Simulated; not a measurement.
# AlBH2 (triplet): one geometry, many settings at distance B1–H3 = 2.600 Å

Aim: run AlBH2 (triplet) at one geometry under a spread of methods and options, and see what each costs and gives.

Method: the settings change from run to run; program: unnamed code, Gaussian basis.

16 further runs of the same task are left out: 1 for a mislabelled method, 12 that didn't finish, 3 set aside as unsound or not needed.

### 1 The system

The geometry derives from a PBE0/def2-TZVP stationary point (not a proven minimum). One bond is set to the value named and the two fragments are kept rigid.

4 atoms, charge 0, spin multiplicity 3.

Atoms are counted from 1 here; the program's logs count them from 0.

Bond lengths: B1–Al2 2.058 Å, B1–H4 1.195 Å. Angles: Al2–B1–H4 115.6°.

### 2 MRCISD+Q(4,6)/6-31G

in.yaml

```yaml
crystal:
  periodic: [false, false, false]
  atoms:
    - {symbol: B, position_ang: [0.000000, -0.032068, 1.353500]}
    - {symbol: Al, position_ang: [0.000000, -0.032068, -0.704777]}
    - {symbol: H, position_ang: [0.000000, 2.312075, 2.478219]}
    - {symbol: H, position_ang: [0.000000, -1.109680, 1.870538]}
basis:
  gaussian: {orbitals: 6-31G, fitting: {mean_field: def2-universal-jkfit}}
magnetization: {spin_polarized: false, initial_magnetization: 2}
correlation: {method: fic_mrcisd_q, electrons: outside_noble_gas, active_space: {window: {electrons: 4, orbitals: 6}}}
```

Command:

```
$ dft run in.yaml --threads 1 --pin off --events-out ev --progress --plain --max-ram 2393MiB
```

The program printed (excerpt; [...] marks lines left out):

```text
Functional definition: HF
  name "HF"
  cite "Fock, Z. Phys. 61, 126 (1930) doi:10.1007/BF01340294"
  parent pbe
[...]
239 factors; integrals over basis functions are off by at most 1.6e-1 eV
[...]
mean field -7279.03640637 eV, -267.4996540259 hartree, gradient 1.8e-6 eV, S^2 2.000000; 12 other end points of the search recorded, 0 dependent functions left out
reference -7279.03640637 eV, -267.4996540259 hartree; 11, 9 occupied and 15, 17 virtual orbitals, 239 factors
state -7280.10259187 eV, -267.5388356203 hartree
contracted CI cycle   1: correlation 0.00000000 eV, 0.0000000000 hartree, residual 8.72e0 eV
contracted CI cycle   2: correlation -1.90911398 eV, -0.0701586446 hartree, residual 2.01e0 eV
contracted CI cycle   3: correlation -2.03480494 eV, -0.0747777023 hartree, residual 6.63e-1 eV
contracted CI cycle   4: correlation -2.05005416 eV, -0.0753381009 hartree, residual 2.64e-1 eV
contracted CI cycle   5: correlation -2.05225487 eV, -0.0754189754 hartree, residual 1.12e-1 eV
contracted CI cycle   6: correlation -2.05264182 eV, -0.0754331956 hartree, residual 4.26e-2 eV
contracted CI cycle   7: correlation -2.05270096 eV, -0.0754353690 hartree, residual 1.54e-2 eV
contracted CI cycle   8: correlation -2.05270896 eV, -0.0754356631 hartree, residual 5.62e-3 eV
contracted CI cycle   9: correlation -2.05271015 eV, -0.0754357065 hartree, residual 2.36e-3 eV
contracted CI cycle  10: correlation -2.05271035 eV, -0.0754357140 hartree, residual 9.56e-4 eV
state -7280.10259187 eV, -267.5388356203 hartree; corrected -7282.31497163 eV, -267.6201390770 hartree
Total energy: -7282.31497163 eV, -267.6201390770 hartree
```

Wall time 1.6 s (1 thread of Arm Neoverse V1, shared host).

From the report: 112 determinants; active occupations 1.72, 1.01, 0.96, 0.25, 0.04, 0.01.

### 3 CISDTQ/STO-3G

in.yaml

```yaml
crystal:
  periodic: [false, false, false]
  atoms:
    - {symbol: B, position_ang: [0.000000, -0.032068, 1.353500]}
    - {symbol: Al, position_ang: [0.000000, -0.032068, -0.704777]}
    - {symbol: H, position_ang: [0.000000, 2.312075, 2.478219]}
    - {symbol: H, position_ang: [0.000000, -1.109680, 1.870538]}
basis:
  gaussian: {orbitals: STO-3G}
magnetization: {spin_polarized: false, initial_magnetization: 2}
correlation: {active_space: {ras: {orbitals: [3, 2, 5], electrons: 8, max_holes: 4, max_particles: 4}, fixed_orbitals: true}}
scf: {lower_state_search: light}
```

Launched as before.

The program printed:

```text
Functional definition: HF
  name "HF"
  cite "Fock, Z. Phys. 61, 126 (1930) doi:10.1007/BF01340294"
  parent pbe
  exchange = exact_x
  correlation = 0
179 factors; integrals over basis functions are off by at most 1.5e-4 eV
mean field evaluation 1: about -7183.0232 eV, gradient 1.4e1 eV
mean field evaluation 2: about -7183.0422 eV, gradient 1.4e1 eV
mean field evaluation 4: about -7188.0509 eV, gradient 4.5e0 eV
mean field evaluation 8: about -7189.2903 eV, gradient 1.9e0 eV
mean field evaluation 16: about -7189.3917 eV, gradient 3.3e-5 eV
mean field evaluation 32: about -7184.7937 eV, gradient 3.4e0 eV
mean field evaluation 64: about -7189.2665 eV, gradient 3.2e0 eV
mean field evaluation 96: about -7188.5135 eV, gradient 7.1e0 eV
mean field evaluation 128: about -7189.2941 eV, gradient 2.0e0 eV
mean field -7189.96046987 eV, -264.2261737376 hartree, gradient 6.6e-7 eV, S^2 2.000000; 11 other end points of the search recorded, 0 dependent functions left out
reference -7189.96046987 eV, -264.2261737376 hartree; 11, 9 occupied and 5, 7 virtual orbitals, 179 factors
state -7192.06878620 eV, -264.3036529337 hartree
Total energy: -7192.06878620 eV, -264.3036529337 hartree
```

Wall time 0.57 s (1 thread of Arm Neoverse V1, shared host).

From the report: 13,828 determinants.

### 4 MRCISD+Q(relaxed)(2,9)/6-31G

in.yaml

```yaml
crystal:
  periodic: [false, false, false]
  atoms:
    - {symbol: B, position_ang: [0.000000, -0.032068, 1.353500]}
    - {symbol: Al, position_ang: [0.000000, -0.032068, -0.704777]}
    - {symbol: H, position_ang: [0.000000, 2.312075, 2.478219]}
    - {symbol: H, position_ang: [0.000000, -1.109680, 1.870538]}
basis:
  gaussian: {orbitals: 6-31G}
magnetization: {spin_polarized: false, initial_magnetization: 2}
correlation: {method: fic_mrcisd_q_relaxed, electrons: outside_noble_gas, active_space: {window: {electrons: 2, orbitals: 9}}}
```

Same command.

The program printed (excerpt; [...] marks lines left out):

```text
Functional definition: HF
  name "HF"
  cite "Fock, Z. Phys. 61, 126 (1930) doi:10.1007/BF01340294"
  parent pbe
[...]
328 factors; integrals over basis functions are off by at most 2.5e-4 eV
[...]
mean field -7279.03696591 eV, -267.4996745887 hartree, gradient 3.4e-6 eV, S^2 2.000000; 12 other end points of the search recorded, 0 dependent functions left out
reference -7279.03696591 eV, -267.4996745887 hartree; 11, 9 occupied and 15, 17 virtual orbitals, 328 factors
state -7279.04306983 eV, -267.4998989036 hartree
contracted CI cycle   1: correlation 0.00000000 eV, 0.0000000000 hartree, residual 9.34e0 eV
contracted CI cycle   2: correlation -2.35821121 eV, -0.0866626635 hartree, residual 2.50e0 eV
contracted CI cycle   3: correlation -2.62249682 eV, -0.0963749806 hartree, residual 1.20e0 eV
contracted CI cycle   4: correlation -2.68111901 eV, -0.0985293063 hartree, residual 6.57e-1 eV
contracted CI cycle   5: correlation -2.70444114 eV, -0.0993863786 hartree, residual 4.40e-1 eV
[...]
contracted CI cycle  11: correlation -2.71903970 eV, -0.0999228660 hartree, residual 2.01e-2 eV
contracted CI cycle  12: correlation -2.71905755 eV, -0.0999235220 hartree, residual 1.10e-2 eV
contracted CI cycle  13: correlation -2.71906223 eV, -0.0999236940 hartree, residual 5.46e-3 eV
contracted CI cycle  14: correlation -2.71906331 eV, -0.0999237335 hartree, residual 2.45e-3 eV
contracted CI cycle  15: correlation -2.71906352 eV, -0.0999237414 hartree, residual 1.18e-3 eV
state -7279.04301339 eV, -267.4998968294 hartree; corrected -7282.24901192 eV, -267.6177151024 hartree
state -7279.04301339 eV, -267.4998968294 hartree; corrected -7282.24901192 eV, -267.6177151024 hartree
the orbitals are reached from a further start. From the first start the search ends at -7279.04306983 eV, -267.4998989036 hartree
WARN: 5 active orbitals are nearly empty or full. The corrections depend on them more than the energy does, and are more stable in an active space without them
WARN: the results are in doubt because another end's mean lies 0.000 eV lower, and its corrected mean 0.000 eV higher
Total energy: -7282.24901192 eV, -267.6177151024 hartree
In doubt: another end's mean lies 0.000 eV lower, and its corrected mean 0.000 eV higher
```

Run time: 14 s. Hardware: 1 thread of Arm Neoverse V1, shared host; peak memory 0.33 GiB.

From the report: 36 determinants; active occupations 1.00, 1.00, 0.00, 0.00, 0.00, 0.00, 0.00, 0.00, 0.00. The program marks this result as in doubt; its last lines say why.

### 5 CCSD on ROHF/STO-3G

Edit in.yaml of step 4 so:

```diff
@@ -8,4 +8,4 @@
 basis:
-  gaussian: {orbitals: 6-31G}
+  gaussian: {orbitals: STO-3G, point_charges: [{charge: 1.00, position_ang: [4.816, 0.288, -0.354]}]}
 magnetization: {spin_polarized: false, initial_magnetization: 2}
-correlation: {method: fic_mrcisd_q_relaxed, electrons: outside_noble_gas, active_space: {window: {electrons: 2, orbitals: 9}}}
+correlation: {method: ccsd, electrons: valence}
```

Same command.

The program printed (excerpt; [...] marks lines left out):

```text
Functional definition: HF
  name "HF"
  cite "Fock, Z. Phys. 61, 126 (1930) doi:10.1007/BF01340294"
  parent pbe
[...]
179 factors; integrals over basis functions are off by at most 1.5e-4 eV
[...]
mean field -7189.85924710 eV, -264.2224538692 hartree, gradient 1.1e-6 eV, S^2 2.000000; 10 other end points of the search recorded, 0 dependent functions left out
[...]
determinant -7189.85924710 eV, -264.2224538692 hartree, with singles and doubles -7191.83137303 eV, -264.2949281606 hartree
determinant -7189.34196013 eV, -264.2034439237 hartree, with singles and doubles -7191.78419623 eV, -264.2931944450 hartree
determinant -7189.85924710 eV, -264.2224538692 hartree, with singles and doubles -7191.85540748 eV, -264.2958114103 hartree
determinant -7189.34196013 eV, -264.2034439237 hartree, with singles and doubles -7191.86494291 eV, -264.2961618309 hartree
6 core orbitals not correlated: weight in the atoms' cores, before any rotation towards them, 1.000 or more for the frozen orbitals, at most 0.000 for the correlated occupied ones
reference -7189.85924710 eV, -264.2224538692 hartree; 5, 3 occupied and 5, 7 virtual orbitals, 179 factors
second order -1.17341874 eV of doubles, -0.01813882 eV of singles
cycle   1  -1.99615935 eV  change    1.0e-6 eV  update   8.2e-6
[...]
cycle  13  -1.99611928 eV  change    3.3e-7 eV  update   1.4e-6
WARN: the results are in doubt because among natural orbitals full CI differs from the method by -0.102 eV
Total energy: -7191.85536638 eV, -264.2958098998 hartree
In doubt: among natural orbitals full CI differs from the method by -0.102 eV
```

Run time: 0.75 s. Hardware: 1 thread of Arm Neoverse V1, shared host.

From the report: correlation -1.9961 eV; T1 0.128; largest double amplitude 0.13. The program marks this result as in doubt; its last lines say why.

### 6 BCCD(T) on ROHF/def2-mTZVP

Edit in.yaml of step 5 so:

```diff
@@ -8,4 +8,7 @@
 basis:
-  gaussian: {orbitals: STO-3G, point_charges: [{charge: 1.00, position_ang: [4.816, 0.288, -0.354]}]}
+  gaussian: {orbitals: def2-mTZVP}
 magnetization: {spin_polarized: false, initial_magnetization: 2}
-correlation: {method: ccsd, electrons: valence}
+correlation: {method: bccd_t, electrons: outside_noble_gas}
+accuracy: high
+scf: {lower_state_search: off}
+output: {forces: true}
```

Launched as before.

The program printed (excerpt; [...] marks lines left out):

```text
Functional definition: HF
  name "HF"
  cite "Fock, Z. Phys. 61, 126 (1930) doi:10.1007/BF01340294"
  parent pbe
[...]
900 factors; integrals over basis functions are off by at most 3.7e-9 eV
[...]
mean field -7280.13732849 eV, -267.5401121675 hartree, gradient 3.3e-8 eV, S^2 2.000000; 0 other end points of the search recorded, 0 dependent functions left out
6 core orbitals not correlated: weight in the atoms' cores, before any rotation towards them, 1.000 or more for the frozen orbitals, at most 0.000 for the correlated occupied ones
reference -7280.13732849 eV, -267.5401121675 hartree; 5, 3 occupied and 36, 38 virtual orbitals, 900 factors
second order -2.77162008 eV of doubles, -0.04061138 eV of singles
cycle   1  -3.36281973 eV  change   -5.5e-1 eV  update   9.4e-2
[...]
cycle  55  -3.81238135 eV  change   1.1e-10 eV  update  4.4e-10
perturbative correction -0.23928583 eV, -0.0087935921 hartree
[...]
Total energy: -7284.18899567 eV, -267.6890081901 hartree
Atom 0 at     0.000000    -0.032068     1.353500 Å, force    -0.000000     0.498614    -0.005058 eV/Å
Atom 1 at     0.000000    -0.032068    -0.704777 Å, force     0.000000     0.278125    -0.030674 eV/Å
Atom 2 at     0.000000     2.312075     2.478219 Å, force     0.000000    -0.868380    -0.427633 eV/Å
Atom 3 at     0.000000    -1.109680     1.870538 Å, force    -0.000000     0.091641     0.463364 eV/Å
Dipole moment:     0.000000    -0.094789    -0.441222 e Å
Checks for a lower state left out: starts, cluster_reference, orbital_swaps, neighbouring_geometries, increment
```

Wall time 14 s (1 thread of Arm Neoverse V1, shared host); peak memory 0.3 GiB.

From the report: correlation -4.0517 eV; largest double amplitude 0.11.

### 7 All runs side by side

Where basis and cores are those of an earlier FCI/6-31G run (-7282.3830 eV), and the state is the same kind, the miss against it is given. † marks a result that the program doubts.

```
                                        level         correlated  functions  energy (eV)  from FCI (meV)    time
                          MRCISD+Q(4,6)/6-31G  outside noble gas         26   -7282.3150            68.1   1.6 s
                                CISDTQ/STO-3G            valence         16   -7192.0688                  0.57 s
               MRCISD+Q(relaxed)(2,9)/6-31G †  outside noble gas         26   -7282.2490           134.0    14 s
CCSD on ROHF/STO-3G (beside a point charge) †            valence         16   -7191.8554                  0.75 s
                   BCCD(T) on ROHF/def2-mTZVP  outside noble gas         47   -7284.1890                    14 s
```

### 8 Summary of results

| quantity | value |
| --- | --- |
| runs | 5 |
| quickest | CISDTQ/STO-3G, 0.57 s |
| slowest | BCCD(T) on ROHF/def2-mTZVP, 14 s |

What this shows: Total energies in different bases, with other cores or another treatment of relativity can't be set against each other. BCCD(T) on ROHF/def2-mTZVP took 25 times as long as CISDTQ/STO-3G; the jobs differ in more than the method. Among the correlated runs with a miss given, it spans +68 to +134 meV.
